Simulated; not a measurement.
According to DFT-r²SCAN with PAW potentials, KTaO₃ in the cubic perovskite structure (Pm-3m) relaxes to a = 3.990 Å. K has 12 nearest neighbours from 2.82 Å (cuboctahedral); Ta has 6 nearest neighbours from 2.00 Å (octahedral). Its formation energy from the elements is -2.90 eV/atom, with no fitted shifts.

The Kohn–Sham gap is 2.63 eV (indirect). The valence maximum lies at R and the conduction minimum at Γ. The screened hybrid HSE06 puts the gap at 3.57 eV. Gap from r²SCAN with spin–orbit coupling: 2.48 eV.

The bulk modulus is 209 GPa. Bader charges are K +0.84, Ta +3.04, O -1.29 e.

Measured, for comparison: gap (eV) 3.64 [indirect; temperature not stated; as given in Burak Himmetoglu, Anderson Janotti, Journal of Physics Condensed Matter (2016), arXiv:1601.06205] against 2.63 (2.48 with spin–orbit coupling); HSE06 3.57; B₀ (GPa) 220 [temperature not stated; as given in S. Tinte, M. G. Stachiotti, C. O. Rodriguez et al., Physical review. B, Condensed matter (1998), arXiv:cond-mat/9809379] against 209. The calculation is for a static lattice.

The r²SCAN relaxation kept the symmetry of its start. The run is not spin-polarised. The references are the lowest solids computed at this level, not always the standard phases (solids in place of the gases). Spin–orbit coupling is left out wherever it is not named.

Potentials: the later of the program's two PAW sets.
